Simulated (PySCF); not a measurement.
PySCF input (M06-2X/def2-TZVPD):

```python
from pyscf import gto, scf, dft

mol = gto.M(
    atom='''
    C     0.05579033    1.15754012    0.28323632
    C     0.06380645   -1.16293543    0.25834942
    C     0.76494387    0.00613078   -0.32524909
    C    -0.67692040    0.00170417   -0.37693512
    H     0.02306974    1.28115780    1.36609250
    H     0.06246247    2.08444980   -0.27861575
    H     0.03202083   -1.30997191    1.33830284
    H     0.07684004   -2.07751359   -0.32325246
    H    -1.44011468    0.00724010   -1.13893632
    ''',
    basis='def2-tzvpd',
    charge=0,
    spin=1,
    verbose=4,
)

mf = dft.UKS(mol, xc='m062x').density_fit(auxbasis='def2-universal-jkfit')
mf.grids.level = 4
mf.conv_tol = 1e-9
mf.max_cycle = 100
mf.max_memory = 1500
mf.kernel()
if not mf.converged:
    mf = mf.newton()
    mf.kernel(mf.make_rdm1())
for _ in range(2):
    mo, _, stable, _ = mf.stability(return_status=True)
    if stable:
        break
    mf.kernel(mf.make_rdm1(mo, mf.mo_occ))
mf.analyze()
```

Output:

```
PySCF version 2.14.0

[INPUT] verbose = 4
[INPUT] num. atoms = 9
[INPUT] num. electrons = 29
[INPUT] charge = 0
[INPUT] spin (= nelec alpha-beta = 2S) = 1
[INPUT] symmetry False subgroup None
[INPUT] Mole.unit = angstrom
[INPUT] Symbol           X                Y                Z      unit          X                Y                Z       unit  Magmom
[INPUT]  1 C      0.055790330000   1.157540120000   0.283236320000 AA    0.105428444099   2.187433804996   0.535239073330 Bohr   0.0
[INPUT]  2 C      0.063806450000  -1.162935430000   0.258349420000 AA    0.120576715481  -2.197629463253   0.488209648240 Bohr   0.0
[INPUT]  3 C      0.764943870000   0.006130780000  -0.325249090000 AA    1.445534414965   0.011585495130  -0.614631702364 Bohr   0.0
[INPUT]  4 C     -0.676920400000   0.001704170000  -0.376935120000 AA   -1.279194164131   0.003220414570  -0.712304143530 Bohr   0.0
[INPUT]  5 H      0.023069740000   1.281157800000   1.366092500000 AA    0.043595490365   2.421037364350   2.581540685822 Bohr   0.0
[INPUT]  6 H      0.062462470000   2.084449800000  -0.278615750000 AA    0.118036961364   3.939039242404  -0.526507461490 Bohr   0.0
[INPUT]  7 H      0.032020830000  -1.309971910000   1.338302840000 AA    0.060510598981  -2.475488140773   2.529025839328 Bohr   0.0
[INPUT]  8 H      0.076840040000  -2.077513590000  -0.323252460000 AA    0.145206631001  -3.925931705162  -0.610858618492 Bohr   0.0
[INPUT]  9 H     -1.440114680000   0.007240100000  -1.138936320000 AA   -2.721422333166   0.013681806114  -2.152277718120 Bohr   0.0

nuclear repulsion = 108.446818324277
number of shells = 77
number of NR pGTOs = 263
number of NR cGTOs = 193
basis = def2-tzvpd
ecp = {}

******** <class 'pyscf.df.df_jk.DFUKS'> ********
method = DFUKS
initial guess = minao
damping factor = 0
level_shift factor = 0
DIIS = <class 'pyscf.scf.diis.CDIIS'>
diis_start_cycle = 1
diis_space = 8
diis_damp = 0
SCF conv_tol = 1e-09
SCF conv_tol_grad = None
SCF max_cycles = 100
direct_scf = False
number electrons alpha = 15  beta = 14
XC library pyscf.dft.libxc version 7.1.2
    S. Lehtola, C. Steigemann, M. J. T. Oliveira, and M. A. L. Marques,  SoftwareX 7, 1–5 (2018)
XC functionals = m062x
    Y. Zhao and D. G. Truhlar,  Theor. Chem. Acc. 120, 215 (2008)
    Y. Zhao and D. G. Truhlar,  Theor. Chem. Acc. 120, 215 (2008)
radial grids:
    Treutler-Ahlrichs [JCP 102, 346 (1995); DOI:10.1063/1.469408] (M4) radial grids

becke partition: Becke, JCP 88, 2547 (1988); DOI:10.1063/1.454033
pruning grids: <function nwchem_prune>
grids dens level: 4
symmetrized grids: False
atomic radii adjust function: <function treutler_atomic_radii_adjust>
small_rho_cutoff = 0
Set gradient conv threshold to 3.16228e-05
tot grids = 192976
******** <class 'pyscf.df.df.DF'> ********
auxbasis = def2-universal-jkfit
init E= -156.177096386493
[...]
  beta  nocc = 14  HOMO = -0.307705110671112  LUMO = -0.058226097935588
  HOMO = -0.290160321297  LUMO = -0.0582260979356  gap/eV = 6.31125
Extra cycle  E= -155.249809352969  delta_E= -4.12e-11  |g|= 4.38e-06  |ddm|= 3.59e-05
converged SCF energy = -155.249809352969  <S^2> = 0.75462234  2S+1 = 2.004617
uhf_internal: lowest eigs of H = [0.16534372 0.29825066 0.38872553]
<class 'pyscf.df.df_jk.DFUKS'> wavefunction is stable in the internal stability analysis
**** SCF Summaries ****
Total Energy =                        -155.249809352969066
Nuclear Repulsion Energy =             108.446818324276592
One-electron Energy =                 -421.692832249306775
Two-electron Energy =                  157.996204572061117
Two-electron Coulomb Energy =          181.468313782341653
DFT Exchange-Correlation Energy =      -23.472109210280543
HOMO-LUMO gap [eV] =                     6.311251683130722
**** MO energy ****
                             alpha | beta                alpha | beta
MO #1   energy= -10.5765453594854  | -10.5673494200735  occ= 1 | 1
MO #2   energy= -10.5636605018961  | -10.5635154827139  occ= 1 | 1
MO #3   energy= -10.5613399130663  | -10.5607360760114  occ= 1 | 1
MO #4   energy= -10.5612810990115  | -10.5606722991854  occ= 1 | 1
MO #5   energy= -1.03865620520824  | -1.02853436936412  occ= 1 | 1
MO #6   energy= -0.793373465507777 | -0.787782073440663 occ= 1 | 1
MO #7   energy= -0.668555599150178 | -0.663337942098671 occ= 1 | 1
MO #8   energy= -0.640717015062915 | -0.628137824873079 occ= 1 | 1
MO #9   energy= -0.564427679129263 | -0.539424664588999 occ= 1 | 1
MO #10  energy= -0.516148472696187 | -0.51104814866445  occ= 1 | 1
MO #11  energy= -0.470820326887196 | -0.44059253583383  occ= 1 | 1
MO #12  energy= -0.444760328847622 | -0.437976155602895 occ= 1 | 1
MO #13  energy= -0.379151501521065 | -0.367182880644854 occ= 1 | 1
MO #14  energy= -0.323289147194608 | -0.307705110671112 occ= 1 | 1
MO #15  energy= -0.290160321296796 | -0.058226097935588 occ= 1 | 0
MO #16  energy= 0.0257502099528222 | 0.0259406763757074 occ= 0 | 0
MO #17  energy= 0.0374879341466636 | 0.0373892917926194 occ= 0 | 0
MO #18  energy= 0.0421382162909096 | 0.0426604127607837 occ= 0 | 0
MO #19  energy= 0.0569890477570564 | 0.0527980243228205 occ= 0 | 0
MO #20  energy= 0.0959638113853713 | 0.0975390278040751 occ= 0 | 0
MO #21  energy= 0.105522354802879  | 0.106931894423944  occ= 0 | 0
MO #22  energy= 0.108132233510504  | 0.11054632238434   occ= 0 | 0
MO #23  energy= 0.121131549373848  | 0.117005863541621  occ= 0 | 0
MO #24  energy= 0.139407454413778  | 0.136094806749378  occ= 0 | 0
MO #25  energy= 0.140948305172512  | 0.142572745584016  occ= 0 | 0
MO #26  energy= 0.151290584040822  | 0.148733937118849  occ= 0 | 0
MO #27  energy= 0.168972869480017  | 0.166769511595269  occ= 0 | 0
MO #28  energy= 0.175022207349967  | 0.166950410047968  occ= 0 | 0
MO #29  energy= 0.189718494477322  | 0.177994021583613  occ= 0 | 0
MO #30  energy= 0.191776133815007  | 0.184596558384239  occ= 0 | 0
MO #31  energy= 0.214391069253914  | 0.198833858328179  occ= 0 | 0
MO #32  energy= 0.238066521321194  | 0.233115047467078  occ= 0 | 0
MO #33  energy= 0.239003971564982  | 0.23949549061329   occ= 0 | 0
MO #34  energy= 0.239688583563849  | 0.241165344885058  occ= 0 | 0
MO #35  energy= 0.246616391925272  | 0.248471919120038  occ= 0 | 0
MO #36  energy= 0.271005323968372  | 0.259630055078272  occ= 0 | 0
MO #37  energy= 0.278309793310205  | 0.27301784790929   occ= 0 | 0
MO #38  energy= 0.281673601104887  | 0.274746037040981  occ= 0 | 0
MO #39  energy= 0.286296630098993  | 0.281863967837134  occ= 0 | 0
MO #40  energy= 0.28733909581525   | 0.286540464056314  occ= 0 | 0
MO #41  energy= 0.298952868139265  | 0.300114673039388  occ= 0 | 0
MO #42  energy= 0.310637205458496  | 0.303839702712367  occ= 0 | 0
MO #43  energy= 0.311363500323211  | 0.311964761194167  occ= 0 | 0
MO #44  energy= 0.322258043361203  | 0.315171011795107  occ= 0 | 0
MO #45  energy= 0.328517855281572  | 0.315916635335365  occ= 0 | 0
MO #46  energy= 0.339037581437802  | 0.335498514861491  occ= 0 | 0
MO #47  energy= 0.351694326450586  | 0.345849731409311  occ= 0 | 0
MO #48  energy= 0.352199446957142  | 0.346431549314267  occ= 0 | 0
MO #49  energy= 0.367613632651343  | 0.354871798924778  occ= 0 | 0
MO #50  energy= 0.368850647977841  | 0.365275485098538  occ= 0 | 0
MO #51  energy= 0.385760422812591  | 0.382947500369976  occ= 0 | 0
MO #52  energy= 0.389712744558332  | 0.3892949112231    occ= 0 | 0
MO #53  energy= 0.413906938531155  | 0.409985215446987  occ= 0 | 0
MO #54  energy= 0.420881639729978  | 0.414033094828235  occ= 0 | 0
MO #55  energy= 0.421629610718578  | 0.417216088933942  occ= 0 | 0
MO #56  energy= 0.443562460477386  | 0.431545845208025  occ= 0 | 0
MO #57  energy= 0.448703792894613  | 0.439303735544759  occ= 0 | 0
MO #58  energy= 0.455577852153774  | 0.448464307101304  occ= 0 | 0
MO #59  energy= 0.460629697201211  | 0.456311929543376  occ= 0 | 0
MO #60  energy= 0.464358269982985  | 0.460969090367573  occ= 0 | 0
MO #61  energy= 0.477686012658762  | 0.465053583636572  occ= 0 | 0
MO #62  energy= 0.485422802735464  | 0.478486689407982  occ= 0 | 0
MO #63  energy= 0.496474716112575  | 0.495770731829143  occ= 0 | 0
MO #64  energy= 0.512829625987493  | 0.50216996092293   occ= 0 | 0
MO #65  energy= 0.524737456350437  | 0.510905163633264  occ= 0 | 0
MO #66  energy= 0.541389511024832  | 0.542135015927239  occ= 0 | 0
MO #67  energy= 0.569654736315604  | 0.56357014570318   occ= 0 | 0
MO #68  energy= 0.57947857502256   | 0.576606496357228  occ= 0 | 0
MO #69  energy= 0.620430270922396  | 0.621133119528801  occ= 0 | 0
MO #70  energy= 0.62583545388061   | 0.625790268552334  occ= 0 | 0
MO #71  energy= 0.638001112796252  | 0.63540431997388   occ= 0 | 0
MO #72  energy= 0.638445403918946  | 0.639044567964516  occ= 0 | 0
MO #73  energy= 0.660479289747191  | 0.651824660374967  occ= 0 | 0
MO #74  energy= 0.670290432106175  | 0.66269415768673   occ= 0 | 0
MO #75  energy= 0.686342074083006  | 0.673288869163528  occ= 0 | 0
MO #76  energy= 0.691982919843858  | 0.693295047033635  occ= 0 | 0
MO #77  energy= 0.711755510311264  | 0.70997739265216   occ= 0 | 0
MO #78  energy= 0.717101834035861  | 0.714079777011038  occ= 0 | 0
MO #79  energy= 0.742460754442872  | 0.739961149806171  occ= 0 | 0
MO #80  energy= 0.743253416997237  | 0.742900553328963  occ= 0 | 0
MO #81  energy= 0.745457711347325  | 0.746753236602073  occ= 0 | 0
MO #82  energy= 0.757926586249034  | 0.753117097284814  occ= 0 | 0
MO #83  energy= 0.77694049227089   | 0.775144434972486  occ= 0 | 0
MO #84  energy= 0.810465042579587  | 0.795381060280057  occ= 0 | 0
MO #85  energy= 0.826171148847593  | 0.828750020955848  occ= 0 | 0
MO #86  energy= 0.953105868845239  | 0.954865836801155  occ= 0 | 0
MO #87  energy= 0.968986451310065  | 0.965113159727597  occ= 0 | 0
MO #88  energy= 0.986206707506027  | 0.987818206493482  occ= 0 | 0
MO #89  energy= 1.00665091497608   | 1.00877290201709   occ= 0 | 0
MO #90  energy= 1.13365370178855   | 1.13546991011348   occ= 0 | 0
MO #91  energy= 1.13379663634053   | 1.13663578971563   occ= 0 | 0
MO #92  energy= 1.1894805708966    | 1.19068615795545   occ= 0 | 0
MO #93  energy= 1.19865087726706   | 1.19345022706169   occ= 0 | 0
MO #94  energy= 1.21722549202684   | 1.21715723381573   occ= 0 | 0
MO #95  energy= 1.23464951578277   | 1.23485699760269   occ= 0 | 0
MO #96  energy= 1.26271130961656   | 1.26043460974746   occ= 0 | 0
MO #97  energy= 1.27661292344788   | 1.27456112896369   occ= 0 | 0
MO #98  energy= 1.30040905004164   | 1.29296830366359   occ= 0 | 0
MO #99  energy= 1.301174061563     | 1.30100549354907   occ= 0 | 0
MO #100 energy= 1.30436579278294   | 1.305148315273     occ= 0 | 0
MO #101 energy= 1.35426513167709   | 1.35140263562101   occ= 0 | 0
MO #102 energy= 1.38788315947439   | 1.38679137571624   occ= 0 | 0
MO #103 energy= 1.39675215786267   | 1.39149043661147   occ= 0 | 0
MO #104 energy= 1.43177358323108   | 1.4246445091811    occ= 0 | 0
[...]
```

It need not be the lowest isomer of its formula.
